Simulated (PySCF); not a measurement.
# CH3N (methanimine) at HF/3-21G

Aim: the energy change on altering one bond length of CH3N (methanimine) at HF/3-21G, from 2 runs. The job is set up through a Python script.

The calculation is run with PySCF 2.14.0.

2 further runs of the same task are left out: 2 set aside as unsound or not needed.

**What was measured.**

NIST CCCBDB quotes, for the gas: dipole moment 2 D.

The results are compared with them further down.

## 1. The structure to begin with

CH3N has 5 atoms, charge 0, and is taken as a singlet. SMILES: `C=N`. The shape is that of a PBE0-D4/def2-TZVP optimisation.

Bond lengths: C1–N2 1.261 Å, C1–H3 1.096 Å, C1–H4 1.092 Å, N2–H5 1.021 Å. Angles: C1–N2–H5 111.0°, N2–C1–H3 124.9°, N2–C1–H4 118.8°, H3–C1–H4 116.3°.

## 2. A single-point energy at HF/3-21G

The input, input.py:

```python
# C=N
from pyscf import gto

molecule = gto.Mole()
molecule.atom = '''
C       -0.037200      -0.386500       0.038000
N        0.623200       0.654300      -0.225900
H       -1.090200      -0.400600       0.342700
H        0.457500      -1.356900      -0.036200
H        0.046700       1.489800      -0.118600
'''
molecule.verbose = 4
molecule.max_memory = 1860
molecule.basis = '3-21g'
molecule.build()

hf = molecule.RHF()
hf.conv_tol = 1e-10
hf.kernel()
if not hf.converged:
    hf = hf.newton().run(hf.mo_coeff, hf.mo_occ)

e_tot = hf.e_tot
print(f'total energy: {e_tot:.8f} hartree')
```

Launch:

```bash
$ OMP_NUM_THREADS=1 python input.py
```

The log of the run:

```text
PySCF version 2.14.0

[INPUT] num. atoms = 5
[INPUT] num. electrons = 16
[INPUT] charge = 0
[INPUT] spin (= nelec alpha-beta = 2S) = 0
[INPUT] symmetry False subgroup None
[INPUT] Mole.unit = angstrom
[INPUT] Symbol           X                Y                Z      unit          X                Y                Z       unit  Magmom
[INPUT]  1 C     -0.037200000000  -0.386500000000   0.038000000000 AA   -0.070297811834  -0.730379147144   0.071809592733 Bohr   0.0
[INPUT]  2 N      0.623200000000   0.654300000000  -0.225900000000 AA    1.177677320829   1.236447803303  -0.426889131539 Bohr   0.0
[INPUT]  3 H     -1.090200000000  -0.400600000000   0.342700000000 AA   -2.060179421001  -0.757024285501   0.647609142888 Bohr   0.0
[INPUT]  4 H      0.457500000000  -1.356900000000  -0.036200000000 AA    0.864549701989  -2.564169378422  -0.068408085709 Bohr   0.0
[INPUT]  5 H      0.046700000000   1.489800000000  -0.118600000000 AA    0.088250210017   2.815313980377  -0.224121518373 Bohr   0.0

nuclear repulsion = 33.0519172009663
number of shells = 16
number of NR pGTOs = 39
number of NR cGTOs = 24
basis = 3-21g
ecp = {}

******** <class 'pyscf.scf.hf.RHF'> ********
method = RHF
initial guess = minao
damping factor = 0
level_shift factor = 0
DIIS = <class 'pyscf.scf.diis.CDIIS'>
diis_start_cycle = 1
diis_space = 8
diis_damp = 0
SCF conv_tol = 1e-10
SCF conv_tol_grad = None
SCF max_cycles = 50
direct_scf = True
direct_scf_tol = 1e-13
Set gradient conv threshold to 1e-05
Initial guess from minao.
init E= -93.5842700222009
  HOMO = -0.278027808771716  LUMO = 0.0443417619193021  gap/eV = 8.77212
cycle= 1 E= -93.4590267016047  delta_E= 0.125  |g|= 0.327  |ddm|= 1.95
  HOMO = -0.377876575976904  LUMO = 0.155892229643835  gap/eV = 14.52459
cycle= 2 E= -93.4843217044415  delta_E= -0.0253  |g|= 0.209  |ddm|= 0.385
  HOMO = -0.412238862707362  LUMO = 0.166290582490323  gap/eV = 15.74259
cycle= 3 E= -93.4930525139805  delta_E= -0.00873  |g|= 0.0337  |ddm|= 0.174
  HOMO = -0.40703837939647  LUMO = 0.177063199175646  gap/eV = 15.89421
cycle= 4 E= -93.4937120965926  delta_E= -0.00066  |g|= 0.0137  |ddm|= 0.0609
  HOMO = -0.411619851762114  LUMO = 0.174618605963022  gap/eV = 15.95236
cycle= 5 E= -93.4938102963967  delta_E= -9.82e-05  |g|= 0.00586  |ddm|= 0.0268
  HOMO = -0.412431846285088  LUMO = 0.175525275582249  gap/eV = 15.99913
cycle= 6 E= -93.4938357759274  delta_E= -2.55e-05  |g|= 0.00131  |ddm|= 0.0173
  HOMO = -0.412794931246698  LUMO = 0.175495489138023  gap/eV = 16.00820
cycle= 7 E= -93.4938367580236  delta_E= -9.82e-07  |g|= 0.000129  |ddm|= 0.00321
  HOMO = -0.412790411537443  LUMO = 0.175482529265126  gap/eV = 16.00772
cycle= 8 E= -93.4938367682308  delta_E= -1.02e-08  |g|= 2.22e-05  |ddm|= 0.000389
  HOMO = -0.412790077933509  LUMO = 0.175482185019318  gap/eV = 16.00770
cycle= 9 E= -93.493836768537  delta_E= -3.06e-10  |g|= 3.48e-06  |ddm|= 6.87e-05
  HOMO = -0.412790272462081  LUMO = 0.175481874216679  gap/eV = 16.00770
cycle= 10 E= -93.4938367685464  delta_E= -9.41e-12  |g|= 7.77e-07  |ddm|= 1.12e-05
  HOMO = -0.412790290430578  LUMO = 0.17548189939503  gap/eV = 16.00770
Extra cycle  E= -93.4938367685468  delta_E= -3.55e-13  |g|= 3.33e-07  |ddm|= 2.04e-06
converged SCF energy = -93.4938367685468
total energy: -93.49383677 hartree
```

Run time: 0.65 s. Hardware: 1 thread of Intel Xeon Platinum 8488C (Sapphire Rapids), shared host; peak memory 0.12 GiB.

## 3. The distorted shape at the same level

The input, run.py:

```python
from pyscf import gto, scf

mol = gto.Mole()
mol.atom = '''
C     -0.444651    -1.320363     0.221402
N      1.177677     1.236448    -0.426889
H     -2.434532    -1.347008     0.797202
H      0.490197    -3.154153     0.081185
H      0.088250     2.815314    -0.224122
'''
mol.unit = 'bohr'
mol.basis = '3-21g'
mol.spin = 0
mol.max_memory = 1860
mol.charge = 0
mol.verbose = 3
mol.build()

hf = scf.RHF(mol)
hf.conv_tol = 1e-10
hf.kernel()
if not hf.converged:
    hf = hf.newton().run(hf.mo_coeff, hf.mo_occ)

e_tot = hf.e_tot
print(f'total energy: {e_tot:.8f} hartree')
```

Launch:

```bash
$ OMP_NUM_THREADS=1 python run.py
```

The log of the run:

```text
converged SCF energy = -93.3847820144661
total energy: -93.38478201 hartree
```

Run time: 0.55 s. Hardware: 1 thread of Intel Xeon Platinum 8488C (Sapphire Rapids), shared host; peak memory 0.1 GiB.

## 4. What came out

Level: HF/3-21G.

```
                                                         quantity         value
                                        first shape: total energy  -93.49384 Eh
                                       first shape: dipole moment        2.29 D
                                         first shape: HOMO energy     -11.23 eV
                                         first shape: LUMO energy       4.78 eV
                                       first shape: HOMO–LUMO gap      16.01 eV
                                    distorted shape: total energy  -93.38478 Eh
                                   distorted shape: dipole moment        2.58 D
                                     distorted shape: HOMO energy      -9.69 eV
                                     distorted shape: LUMO energy       2.23 eV
                                   distorted shape: HOMO–LUMO gap      11.92 eV
energy change with the C1–N2 bond stretched from 1.261 to 1.639 Å      2.968 eV
```

With the C1–N2 bond stretched from 1.261 to 1.639 Å the energy rises by 2.97 eV (286 kJ/mol). The first shape isn't relaxed at this level, so the change isn't measured from a minimum. Mulliken charges (first shape) run from -0.57 on N2 to +0.29 on H5; they depend strongly on the basis. Experiment gives 2.00 D for the dipole moment (NIST CCCBDB), so the computed value is 0.29 D (14 %) too high.
